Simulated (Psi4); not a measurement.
# SO2 (sulfur dioxide) at CAM-B3LYP/def2-TZVPP

What is the energy change on altering one bond length of SO2 (sulfur dioxide) at CAM-B3LYP/def2-TZVPP? 

The calculation is run with Psi4 1.11.

4 further runs of the same task are left out: 4 that didn't finish.

**The experiment to reproduce.**

NIST CCCBDB quotes, for the gas: dipole moment 1.63 D.

The results are compared with them further down.

## Step 1: The molecule

SO2 has 3 atoms, charge 0, and is taken as a singlet. As SMILES, `O=S=O`. Geometry: relaxed at PBE0-D4/def2-TZVP.

Bond lengths: O1–S2 1.431 Å, S2–O3 1.431 Å. Angles: O1–S2–O3 118.9°.

## Step 2: The energy at CAM-B3LYP/def2-TZVPP

o2s.in reads:

```
memory 2200 MB

molecule geom {
  0 1
  O
  S 1 R2
  O 2 R3 1 A3

  R2 = 1.4312
  R3 = 1.431201
  A3 = 118.89286
  units angstrom
  symmetry c1
}

set globals {
  basis                def2-TZVPP
  puream               true
  e_convergence        1e-09
  d_convergence        1e-08
  scf_type             pk
  dft_radial_points    99
  dft_spherical_points 590
}

e, wfn = energy('cam-b3lyp', return_wfn=True)
oeprop(wfn, 'WIBERG_LOWDIN_INDICES', 'QUADRUPOLE', 'MULLIKEN_CHARGES', title='CAM-B3LYP')
print_variables()
```

Started as:

```console
$ psi4 -n 1 o2s.in o2s.out
```

o2s.out:

```text
[...]
  Running in c1 symmetry.
[...]
  Nuclear repulsion =  108.393819598477336
[...]
  Multiplicity = 1
[...]
  Nalpha       = 16
  Nbeta        = 16
[...]
    Number of basis functions: 104
[...]
   @RKS iter   1:  -548.45389736678680    8.26609e-02   7.76683e-03 DIIS/ADIIS
[...]
   @RKS iter  11:  -548.67241602582510   -2.08047e-11   4.61716e-09 DIIS
[...]
    Orbital Energies [Eh]
    ---------------------
    Doubly Occupied:
       1A    -89.114077     2A    -19.258748     3A    -19.258714
       4A     -8.171831     5A     -6.136507     6A     -6.133916
       7A     -6.129846     8A     -1.236871     9A     -1.140027
      10A     -0.713459    11A     -0.572484    12A     -0.571674
      13A     -0.568322    14A     -0.446570    15A     -0.434914
      16A     -0.405191
[...]
  @RKS Final Energy:  -548.67241602582510
   => Energetics <=
    Nuclear Repulsion Energy =            108.3938195984773358
    One-Electron Energy =                -971.1635420238723100
    Two-Electron Energy =                 346.5142738823774948
    DFT Exchange-Correlation Energy =     -32.4169674828075500
    Empirical Dispersion Energy =           0.0000000000000000
    VV10 Nonlocal Energy =                  0.0000000000000000
    Total Energy =                       -548.6724160258251004
[...]
 Multipole Moments:
 ------------------------------------------------------------------------------------
     Multipole            Electronic (a.u.)      Nuclear  (a.u.)        Total (a.u.)
 ------------------------------------------------------------------------------------
 L = 1.  Multiply by 2.5417464519 to convert [e a0] to [Debye]
 Dipole X            :         -0.6088136           -0.0052594           -0.6140730
 Dipole Y            :         -0.3593836           -0.0031046           -0.3624882
 Dipole Z            :          0.0000000            0.0000000            0.0000000
 Magnitude           :                                                    0.7130801
 L = 2.  Multiply by 1.3450342976 to convert [e a0^2] to [Debye ang]
 Quadrupole XX       :        -51.3137549           33.6424107          -17.6713442
 Quadrupole XY       :         32.8521756          -31.3746037            1.4775719
[...]
  Mulliken Charges: (a.u.)
   Center  Symbol    Alpha    Beta     Spin     Total
       1     O     4.16448  4.16448  0.00000 -0.32896
       2     S     7.67104  7.67104  0.00000  0.65793
       3     O     4.16448  4.16448  0.00000 -0.32896
   Total alpha = 16.00000, Total beta = 16.00000, Total charge =  0.00000
  Wiberg Bond Indices using Orthogonal Lowdin Orbitals:
[...]
```

Run time: 25 s. Hardware: 1 thread of Intel Xeon at 2.50GHz (Skylake/Cascade Lake), shared host; peak memory 0.96 GiB.

## Step 3: The distorted shape, same level

input.inp reads:

```
memory 2200 MB

molecule m {
  0 1
  O     -2.467113     0.992116    -1.235052
  S      0.269520     0.357380     0.186790
  O      0.704900    -1.003280     0.272720
  symmetry c1
  no_reorient
  no_com
}

set {
  basis                def2-TZVPP
  reference            rks
  puream               true
  e_convergence        1e-09
  d_convergence        1e-08
  scf_type             pk
  dft_radial_points    99
  dft_spherical_points 590
}

energy("cam-b3lyp")
```

Started as:

```console
$ psi4 -n 1 input.inp input.out
```

input.out:

```text
[...]
  Running in c1 symmetry.
[...]
  Nuclear repulsion =   77.224083547218271
[...]
  Multiplicity = 1
[...]
  Nalpha       = 16
  Nbeta        = 16
[...]
    Number of basis functions: 104
[...]
   @RKS iter   1:  -547.07288957344758    5.58369e-01   1.23234e-02 DIIS/ADIIS
[...]
   @RKS iter  23:  -548.30888503493611    7.95808e-13   8.38329e-09 DIIS
[...]
    Orbital Energies [Eh]
    ---------------------
    Doubly Occupied:
       1A    -89.132710     2A    -19.338816     3A    -19.249651
       4A     -8.198022     5A     -6.159679     6A     -6.158578
       7A     -6.158123     8A     -1.253945     9A     -0.941813
      10A     -0.796363    11A     -0.585049    12A     -0.579140
      13A     -0.578361    14A     -0.354720    15A     -0.329637
      16A     -0.312103
[...]
  @RKS Final Energy:  -548.30888503493611
   => Energetics <=
    Nuclear Repulsion Energy =             77.2240835472182710
    One-Electron Energy =                -908.6058405585611126
    Two-Electron Energy =                 315.2175972026137174
    DFT Exchange-Correlation Energy =     -32.1447252262069796
    Empirical Dispersion Energy =           0.0000000000000000
    VV10 Nonlocal Energy =                  0.0000000000000000
    Total Energy =                       -548.3088850349362247
[...]
 Multipole Moments:
 ------------------------------------------------------------------------------------
     Multipole            Electronic (a.u.)      Nuclear  (a.u.)        Total (a.u.)
 ------------------------------------------------------------------------------------
 L = 1.  Multiply by 2.5417464519 to convert [e a0] to [Debye]
 Dipole X            :         20.0559697          -18.4916958            1.5642739
 Dipole Y            :        -10.5724197           10.6368299            0.0644103
 Dipole Z            :          9.7609481           -8.9006403            0.8603078
 Magnitude           :                                                    1.7864017
[...]
```

Wall time 37 s (1 thread of Intel Xeon at 2.50GHz (Skylake/Cascade Lake), shared host); peak memory 0.89 GiB.

## Step 4: What came out

Level: CAM-B3LYP/def2-TZVPP.

| quantity | value |
| --- | --- |
| first shape: total energy | -548.67242 Eh |
| first shape: dipole moment | 1.81 D |
| first shape: HOMO energy | -11.03 eV |
| first shape: LUMO energy | -2.16 eV |
| first shape: HOMO–LUMO gap | 8.86 eV |
| distorted shape: total energy | -548.30889 Eh |
| distorted shape: dipole moment | 4.54 D |
| distorted shape: HOMO energy | -8.49 eV |
| distorted shape: LUMO energy | -5.51 eV |
| distorted shape: HOMO–LUMO gap | 2.99 eV |
| energy change with the O1–S2 bond stretched from 1.431 to 3.149 Å | 9.892 eV |

What this shows: One bond (distorted shape) is far stretched, which a spin-restricted single reference describes badly; a broken-symmetry solution may lie lower. With the O1–S2 bond stretched from 1.431 to 3.149 Å the energy rises by 9.89 eV (954 kJ/mol). The first shape isn't relaxed at this level, so the change isn't measured from a minimum. A restricted reference can't describe the breaking bond well at this length. Mulliken charges (first shape) run from -0.33 on O1 to +0.66 on S2; they depend strongly on the basis. Experiment gives 1.63 D for the dipole moment (NIST CCCBDB), so the computed value is 0.18 D (11 %) too high.
